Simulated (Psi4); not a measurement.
# C4H6 (1-butyne): M06-2X/cc-pVDZ

What is the vertical ionisation energy of C4H6 (1-butyne) at M06-2X/cc-pVDZ? 

Program for the calculation: Psi4 1.11.

**The experiment to reproduce.**

From NIST CCCBDB, for the gas: dipole moment 0.78 D.

How close the calculation comes is told below.

## (1) The structure to begin with

C4H6 has 10 atoms, charge 0, and is taken as a singlet. SMILES: `C#CCC`. Geometry: relaxed at PBE0-D4/def2-TZVP.

Bond lengths: C1–C2 1.201 Å, C2–C3 1.453 Å, C3–C4 1.526 Å, C1–H5 1.064 Å, C3–H6 1.095 Å, C3–H7 1.095 Å, C4–H8 1.092 Å, C4–H9 1.091 Å, C4–H10 1.091 Å. Some angles: C1–C2–C3 178.8°, C2–C3–C4 112.8°, C2–C1–H5 179.7°, C2–C3–H6 108.8°, C2–C3–H7 108.8°, C4–C3–H6 110.0°, C4–C3–H7 110.0°, C3–C4–H8 110.4°, C3–C4–H9 110.8°, C3–C4–H10 110.8°.

## (2) The energy at M06-2X/cc-pVDZ

c4h6.xyz

```xyz
10
C4H6
C     -0.710750     1.680210    -1.381330
C     -0.058400     0.889370    -0.756470
C      0.705410    -0.079680     0.011620
C     -0.176980    -0.989860     0.861700
H     -1.283760     2.383410    -1.937480
H      1.308110    -0.680710    -0.677310
H      1.415170     0.455960     0.650710
H      0.435830    -1.700320     1.420050
H     -0.763300    -0.406590     1.573470
H     -0.871330    -1.551790     0.235040
```

run.py

```python
import numpy as np
from ase.calculators.psi4 import Psi4
from ase.io import read

atoms = read('c4h6.xyz')
calc = Psi4(atoms=atoms, method='m06-2x', basis='cc-pVDZ', memory='2200MB', num_threads=1, charge=0, multiplicity=1, label='psi4-calc')
calc.psi4.set_options({'puream': True, 'e_convergence': 1e-09, 'd_convergence': 1e-08, 'scf_type': 'pk', 'dft_radial_points': 99, 'dft_spherical_points': 590})
atoms.calc = calc

print(f'energy: {atoms.get_potential_energy():.6f} eV')
```

Run with:

```bash
python run.py
```

psi4-calc.dat:

```text
[...]
  Running in c1 symmetry.
[...]
  Nuclear repulsion =  103.209979251937085
[...]
  Multiplicity = 1
[...]
  Nalpha       = 15
  Nbeta        = 15
[...]
    Number of basis functions: 86
[...]
   @RKS iter   1:  -155.69022842037464   -4.95583e-01   6.92682e-03 DIIS/ADIIS
[...]
   @RKS iter  11:  -155.89696931282771   -7.24754e-12   6.01303e-09 DIIS
[...]
    Orbital Energies [Eh]
    ---------------------
    Doubly Occupied:
       1A    -10.569334     2A    -10.545968     3A    -10.543495
       4A    -10.533912     5A     -0.899408     6A     -0.816548
       7A     -0.725824     8A     -0.594866     9A     -0.533165
      10A     -0.528636    11A     -0.463161    12A     -0.432487
      13A     -0.425064    14A     -0.323359    15A     -0.321999
[...]
  @RKS Final Energy:  -155.89696931282771
   => Energetics <=
    Nuclear Repulsion Energy =            103.2099792519370851
    One-Electron Energy =                -412.2435315337567090
    Two-Electron Energy =                 164.6342149906065515
    DFT Exchange-Correlation Energy =     -11.4976320216146135
    Empirical Dispersion Energy =           0.0000000000000000
    VV10 Nonlocal Energy =                  0.0000000000000000
    Total Energy =                       -155.8969693128277072
[...]
 Multipole Moments:
 ------------------------------------------------------------------------------------
     Multipole            Electronic (a.u.)      Nuclear  (a.u.)        Total (a.u.)
 ------------------------------------------------------------------------------------
 L = 1.  Multiply by 2.5417464519 to convert [e a0] to [Debye]
 Dipole X            :         -0.3790388            0.5010480            0.1220093
 Dipole Y            :          2.9147851           -3.1222669           -0.2074819
 Dipole Z            :         -2.4643004            2.6319592            0.1676588
 Magnitude           :                                                    0.2933334
[...]
```

Standard output:

```text
energy: -4242.172612 eV
```

It took 29 s on 1 thread of Intel Xeon 6975P-C (Granite Rapids), shared host; peak memory 1.4 GiB.

## (3) The doublet cation: energy and gradient at UM06-2X/cc-pVDZ

job.py

```python
import psi4

psi4.set_memory(2200000000)
psi4.set_num_threads(1)
psi4.core.set_output_file('c4h6.out', False)

m = psi4.geometry("""
1 2
C     -1.34312284     3.17513673    -2.61033539
C     -0.11036001     1.68066572    -1.42952112
C      1.33303171    -0.15057338     0.02195862
C     -0.33444373    -1.87056430     1.62837700
H     -2.42595481     4.50399214    -3.66130657
H      2.47196964    -1.28635547    -1.27993040
H      2.67428372     0.86163952     1.22966369
H      0.82359934    -3.21313912     2.68350558
H     -1.44242795    -0.76834375     2.97342737
H     -1.64657506    -2.93245810     0.44416123
units bohr
symmetry c1
no_reorient
no_com
""")

options = {'basis': 'cc-pVDZ', 'reference': 'uks', 'puream': True, 'e_convergence': 1e-09, 'd_convergence': 1e-08, 'scf_type': 'pk', 'dft_radial_points': 99, 'dft_spherical_points': 590, 'maxiter': 100}
psi4.set_options(options)

e, wfn = psi4.gradient('m06-2x', return_wfn=True)
psi4.oeprop(wfn, 'LOWDIN_CHARGES', 'MULLIKEN_CHARGES', 'DIPOLE')
print('gradient / Eh bohr^-1')
print(e.np.round(6))
print(f'energy = {wfn.energy():.10f} Eh')
```

Run with:

```bash
python job.py
```

c4h6.out (excerpt; [...] marks lines left out):

```text
[...]
  Running in c1 symmetry.
[...]
  Nuclear repulsion =  103.209979327237903
[...]
  Multiplicity = 2
[...]
  Nalpha       = 15
  Nbeta        = 14
[...]
    Number of basis functions: 86
[...]
   @UKS iter   1:  -155.40535104584345   -2.10706e-01   5.23054e-03 DIIS/ADIIS
[...]
   @UKS iter  24:  -155.52240901942363   -1.04791e-10   1.90298e-09 DIIS
[...]
   @S^2 Observed:                7.530456272E-01
[...]
  @UKS Final Energy:  -155.52240901942363
   => Energetics <=
    Nuclear Repulsion Energy =            103.2099793272379031
    One-Electron Energy =                -404.5601981037142423
    Two-Electron Energy =                 157.1544578783789916
    DFT Exchange-Correlation Energy =     -11.3266481213262580
    Empirical Dispersion Energy =           0.0000000000000000
    VV10 Nonlocal Energy =                  0.0000000000000000
    Total Energy =                       -155.5224090194236339
[...]
  -Total Gradient:
     Atom            X                  Y                   Z
    ------   -----------------  -----------------  -----------------
       1        0.050713861654    -0.062098568584     0.049100753750
       2       -0.075275940813     0.083771971064    -0.065649859092
       3        0.030344785699    -0.003571418324     0.000442674820
       4        0.004755997087     0.000870331274    -0.001061267888
       5        0.008450474568    -0.010256195212     0.008103725913
       6       -0.009372827157    -0.000861234418     0.010138902605
       7       -0.010169532259    -0.009341620926     0.000252753445
       8       -0.003668465910     0.000753867788    -0.000354123109
       9        0.001850379286    -0.002382414051    -0.003699968122
      10        0.002384041674     0.003127488662     0.002714960350
[...]
 Multipole Moments:
[...]
  Mulliken Charges: (a.u.)
   Center  Symbol    Alpha    Beta     Spin     Total
       1     C     3.32325  2.77561  0.54764 -0.09886
       2     C     2.93843  2.58915  0.34928  0.47242
       3     C     3.03006  3.01740  0.01266 -0.04746
       4     C     3.03828  3.03989 -0.00162 -0.07817
       5     H     0.43387  0.45420 -0.02033  0.11193
       6     H     0.44008  0.38887  0.05121  0.17105
       7     H     0.43997  0.38913  0.05084  0.17089
       8     H     0.44607  0.44700 -0.00093  0.10693
       9     H     0.45499  0.44935  0.00564  0.09566
      10     H     0.45499  0.44939  0.00560  0.09562
[...]
```

Standard output:

```text
gradient / Eh bohr^-1
[[ 0.050714 -0.062099  0.049101]
 [-0.075276  0.083772 -0.06565 ]
 [ 0.030345 -0.003571  0.000443]
 [ 0.004756  0.00087  -0.001061]
 [ 0.00845  -0.010256  0.008104]
 [-0.009373 -0.000861  0.010139]
 [-0.01017  -0.009342  0.000253]
 [-0.003668  0.000754 -0.000354]
 [ 0.00185  -0.002382 -0.0037  ]
 [ 0.002384  0.003127  0.002715]]
energy = -155.5224090194 Eh
```

Wall time 90 s (1 thread of Intel Xeon 6975P-C (Granite Rapids), shared host); peak memory 1.4 GiB.

## (4) Outcome

Level: M06-2X/cc-pVDZ.

| quantity | value |
| --- | --- |
| singlet C4H6: total energy | -155.89697 Eh |
| singlet C4H6: dipole moment | 0.75 D |
| singlet C4H6: HOMO energy | -8.76 eV |
| singlet C4H6: LUMO energy | 2.35 eV |
| singlet C4H6: HOMO–LUMO gap | 11.11 eV |
| doublet cation: total energy | -155.52241 Eh |
| doublet cation: HOMO energy (highest over α and β) | -16.35 eV |
| doublet cation: LUMO energy (lowest over α and β) | -11.36 eV |
| doublet cation: ⟨S²⟩ | 0.753 |
| doublet cation: largest force on an atom | 6.703 eV/Å |
| vertical ionisation energy (to the doublet cation) | 10.192 eV |

**Reading.** The vertical ionisation energy comes to 10.19 eV (983 kJ/mol). The negative HOMO energy of the first species, 8.76 eV, lies 1.43 eV below that difference. At M06-2X/cc-pVDZ: The measured dipole moment is 0.78 D (NIST CCCBDB); the computed value is 0.03 D (4 %) too low.
